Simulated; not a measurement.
Rock-salt RbF was calculated with rVV10 (PAW).

Numerical settings: plane-wave cutoff 520 eV, 10×10×10 k mesh, Fermi–Dirac smearing 0.01 eV, scalar-relativistic PAW data made under PBE.

Energies at three volumes about the minimum:

```json
[
 {"V (Å³/atom)": "21.840", "E − E_lowest (meV/atom)": "0.92"},
 {"V (Å³/atom)": "22.286", "E − E_lowest (meV/atom)": "0.00"},
 {"V (Å³/atom)": "22.732", "E − E_lowest (meV/atom)": "0.86"}
]
```

**Question.** Fit a parabola by hand: where is the minimum, what lattice constant follows, and what is the bulk modulus?

**Answer.** Slopes: (0.00 − 0.92)/(22.286 − 21.840) = -2.063 and (0.86 − 0.00)/(22.732 − 22.286) = 1.928 meV/Å³. Curvature E″ = 2 × (1.928 − (-2.063))/(22.732 − 21.840) = 8.948 meV/Å⁶. From the middle of the first interval, the slope vanishes at V0 = 22.0630 − (-2.063)/8.948 = 22.294 Å³/atom. B = V0 E″ = 22.294 × 8.948 meV/Å³ × 0.1602 GPa per meV/Å³ = 32.0 GPa. With 8 atoms in the cube, a = (8 × 22.294)^(1/3) = 5.629 Å. The full Birch–Murnaghan fit to all volumes gives V0 = 22.284 Å³/atom and B0 = 32.0 GPa.

Measured, for comparison: bulk modulus 30.1 GPa (4 K, zero-point motion not removed; as tabulated in Doll and Stoll (1998), arXiv:cond-mat/9801031). Computed (rounded) less measured: bulk modulus +6 %.
